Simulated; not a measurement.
Question: C (graphite, P6_3/mmc) is relaxed with the unnamed program at the r²SCAN level (PAW). What lattice parameters of the conventional cell result?

Answer: a = 2.456 Å, c = 7.079 Å.

Question: Is it a metal or does it have a gap at this level?

Answer: No gap at this level.

Measured, for comparison: c (Å) 6.670 [0 K or low temperature; as given in Kristian Berland, Øyvind Borck, Per Hyldgaard, Computer Physics Communications (2010), arXiv:1007.3305] against 7.079. The calculation is for a static lattice.

Symmetry was held in the r²SCAN relaxation. A crystal of weakly bound layers computed without a dispersion correction: the cell and the soft elastic constants depend strongly on that.

Potentials: the later of the program's two PAW sets.
